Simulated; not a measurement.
2H MoTe2: PBE at its full settings (plane-wave cutoff 520 eV, 12×12×4 k mesh (along the axes of the cell as run), Fermi–Dirac smearing 0.01 eV, no spin polarisation, scalar-relativistic PAW data made under PBE) and at cheaper ones, in a cell of 6 atoms with Γ-centred meshes.

```json
[
 {"level and setting": "PBE", "equilibrium lattice constant a (Å)": "3.557", "lattice parameter c (Å)": "15.342", "bulk modulus B0 (GPa)": "4.9"},
 {"level and setting": "PBE (4×4×4 k mesh)", "equilibrium lattice constant a (Å)": "[?]", "lattice parameter c (Å)": "[?]", "bulk modulus B0 (GPa)": "[?]"}
]
```

Task: Some entries are withheld; supply them.

Result: 
- PBE (4×4×4 k mesh), equilibrium lattice constant a (Å): 3.553
- PBE (4×4×4 k mesh), lattice parameter c (Å): 15.041
- PBE (4×4×4 k mesh), bulk modulus B0 (GPa): 6.9

Largest shifts from the full settings: lattice constant a -0.11 % (PBE (4×4×4 k mesh)), against a difference of +1.11 % of the full result from the reference 3.518 Å (measured, 300 K, no zero-point or thermal correction; as tabulated in arXiv:1605.07067); lattice parameter c -1.96 % (PBE (4×4×4 k mesh)), against a difference of +9.79 % of the full result from the reference 13.974 Å (measured, 300 K, no zero-point or thermal correction; as tabulated in arXiv:1605.07067); bulk modulus +41 % (PBE (4×4×4 k mesh)).

Caveats: the cell comes from a level without a dispersion term, which matters for the spacing of layers, chains or molecules (PBE, PBE (4×4×4 k mesh)). The program's density-functional and Hartree–Fock values are scalar-relativistic unless marked +SOC, with PAW data made under PBE.

Run with cheap settings on purpose, which may leave them unconverged: PBE (4×4×4 k mesh).
